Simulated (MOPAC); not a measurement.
# MNDOD run of C2H6S2 (dimethyl disulfide)

We compute a structure relaxation of C2H6S2 (dimethyl disulfide). 

Program for the calculation: MOPAC 23.2.5.

9 further runs of the same task are left out: 1 that didn't finish, 8 set aside as unsound or not needed.

**What was measured.**

CRC Handbook of Chemistry and Physics quotes, for the gas at 298.15 K: heat of formation -5.9 kcal/mol.

How close the calculation comes is told below.

## (1) Starting point

The species is C2H6S2 (10 atoms), meant as a singlet with charge 0. As SMILES, `CSSC`. All atoms were displaced at random from a relaxed shape. The run starts from this shape.

Bond lengths: C1–S2 1.789 Å, S2–S3 2.030 Å, S3–C4 1.802 Å, C1–H5 1.107 Å, C1–H6 1.095 Å, C1–H7 1.098 Å, C4–H8 1.087 Å, C4–H9 1.084 Å, C4–H10 1.102 Å. Some angles: C1–S2–S3 103.6°, S2–S3–C4 102.5°, S2–C1–H5 111.5°, S2–C1–H6 112.1°, S2–C1–H7 106.9°, S3–C4–H8 106.6°, S3–C4–H9 112.7°, S3–C4–H10 109.6°, H5–C1–H6 110.1°, H5–C1–H7 108.7°.

## (2) A geometry optimisation at MNDOD

run.mop

```
MNDOD DISP CYCLES=300 GRADIENTS MULLIK SINGLET GNORM=0.05 AUX(PRECISION=9) THREADS=1
MNDOD optimise

C     -1.043841     1.503233    -0.315314
S      0.731793     1.343978    -0.167501
S      0.966160    -0.116492     1.223079
C      0.908060    -1.617089     0.227599
H     -1.499838     0.589476    -0.742335
H     -1.515862     1.747815     0.642109
H     -1.232500     2.342660    -0.997766
H      1.084774    -2.446597     0.907207
H     -0.051967    -1.761495    -0.254933
H      1.705833    -1.586993    -0.531797
```

Launch:

```bash
mopac run.mop
```

run.out:

```text
MOPAC v23.2.5
MNDOD CALCULATION RESULTS
[...]
 *  GNORM      - EXIT WHEN GRADIENT NORM DROPS BELOW 0.050
[...]
           Empirical Formula: C2 H6 S2  =    10 atoms
      MOLECULAR POINT GROUP   :   C2
[...]
 CYCLE:     1 TIME:   0.008 TIME LEFT:  2.00D  GRAD.:    55.850 HEAT: -3.001508
[...]
 CYCLE:    52 TIME:   0.004 TIME LEFT:  2.00D  GRAD.:     0.022 HEAT: -6.544451
[...]
     SCF FIELD WAS ACHIEVED
[...]
                              SUM =         -6.54445 KCAL/MOL = FINAL HEAT OF FORMATION
          TOTAL ENERGY            =       -718.21526 EV
          ELECTRONIC ENERGY       =      -2262.62924 EV
          CORE-CORE REPULSION     =       1544.41398 EV
          COSMO AREA              =        126.62 SQUARE ANGSTROMS
          COSMO VOLUME            =        115.51 CUBIC ANGSTROMS
          GRADIENT NORM           =          0.02241          =       0.00709 PER ATOM
          IONIZATION POTENTIAL    =          9.155621 EV
          HOMO LUMO ENERGIES (EV) =         -9.156  0.771
          NO. OF FILLED LEVELS    =         13
          MOLECULAR WEIGHT        =         94.1894         POINT GROUP:  C2
[...]
                             CARTESIAN COORDINATES
   1    C       -1.096700767     1.672661843    -0.335558735
   2    S        0.665285018     1.332407557    -0.152182946
   3    S        0.943201332    -0.161134168     1.156801936
   4    C        1.030532471    -1.737454260     0.284134906
   5    H       -1.637763477     0.816368416    -0.792496166
   6    H       -1.575076054     1.916129395     0.637162530
   7    H       -1.191860152     2.552187293    -1.009398991
   8    H        1.287144918    -2.514917814     1.036723547
   9    H        0.058548280    -2.004623370    -0.183584524
  10    H        1.813722711    -1.732614640    -0.503796625
           Empirical Formula: C2 H6 S2  =    10 atoms
[...]
              NET ATOMIC CHARGES AND DIPOLE CONTRIBUTIONS
  ATOM NO.   TYPE          CHARGE      No. of ELECS.   s-Pop       p-Pop       d-Pop
    1          C          -0.040619        4.0406     1.24874     2.79188
    2          S          -0.040780        6.0408     1.75171     4.18755     0.10152
    3          S          -0.040615        6.0406     1.75173     4.18737     0.10151
    4          C          -0.040716        4.0407     1.24875     2.79196
    5          H           0.017846        0.9822     0.98215
    6          H           0.026527        0.9735     0.97347
    7          H           0.036970        0.9630     0.96303
    8          H           0.037020        0.9630     0.96298
    9          H           0.017680        0.9823     0.98232
   10          H           0.026687        0.9733     0.97331
 DIPOLE           X         Y         Z       TOTAL
 POINT-CHG.    -0.388    -0.288    -0.248     0.543
 HYBRID        -1.057    -0.780    -0.666     1.473
 SUM           -1.446    -1.068    -0.914     2.017
[...]
 * JOB ENDED NORMALLY *
[...]
```

Wall time 0.28 s (1 thread of Arm Neoverse N1, shared host).

Steps, from the record of the run:

| step | energy from the first frame kept (eV) | largest force (eV/Å) |
| --- | --- | --- |
| 0 | 0.0000 | 1.0779 |
| 3 | -0.0749 | 0.7713 |
| 6 | -0.1048 | 0.8130 |
| 9 | -0.1241 | 0.4726 |
| 12 | -0.1366 | 0.2057 |
| 15 | -0.1395 | 0.0609 |
| 18 | -0.1415 | 0.0995 |
| 21 | -0.1464 | 0.1277 |
| 24 | -0.1491 | 0.0465 |
| 27 | -0.1531 | 0.0491 |
| 30 | -0.1533 | 0.0097 |
| 33 | -0.1533 | 0.0061 |
| 36 | -0.1534 | 0.0154 |
| 39 | -0.1536 | 0.0216 |
| 42 | -0.1536 | 0.0076 |
| 45 | -0.1534 | 0.0688 |
| 48 | -0.1536 | 0.0080 |
| 51 | -0.1536 | 0.0004 |

After the run. Bond lengths: C1–S2 1.804 Å, S2–S3 2.005 Å, S3–C4 1.804 Å, C1–H5 1.111 Å, C1–H6 1.111 Å, C1–H7 1.112 Å, C4–H8 1.112 Å, C4–H9 1.111 Å, C4–H10 1.111 Å. Some angles: C1–S2–S3 110.0°, S2–S3–C4 110.0°, S2–C1–H5 111.8°, S2–C1–H6 111.9°, S2–C1–H7 107.1°, S3–C4–H8 107.1°, S3–C4–H9 111.8°, S3–C4–H10 111.9°, H5–C1–H6 108.6°, H5–C1–H7 108.6°.

## (3) What came out

At MNDOD:

```
               quantity          value
total energy at the end   -26.39392 Eh
          dipole moment         2.02 D
            HOMO energy       -9.16 eV
            LUMO energy        0.77 eV
          HOMO–LUMO gap        9.93 eV
      heat of formation  -6.5 kcal/mol
```

In words: At the final geometry: Bond lengths: C1–S2 1.804 Å, S2–S3 2.005 Å, S3–C4 1.804 Å, C1–H5 1.111 Å, C1–H6 1.111 Å, C1–H7 1.112 Å, C4–H8 1.112 Å, C4–H9 1.111 Å, C4–H10 1.111 Å. Some angles: C1–S2–S3 110.0°, S2–S3–C4 110.0°, S2–C1–H5 111.8°, S2–C1–H6 111.9°, S2–C1–H7 107.1°, S3–C4–H8 107.1°, S3–C4–H9 111.8°, S3–C4–H10 111.9°, H5–C1–H6 108.6°, H5–C1–H7 108.6°. The optimisation took 51 steps and changed the energy by -0.154 eV. Mulliken charges run from -0.34 on C4 to +0.22 on S3. The measured heat of formation at 298 K is -5.9 kcal/mol (CRC Handbook of Chemistry and Physics); the method is off by -0.6 kcal/mol.
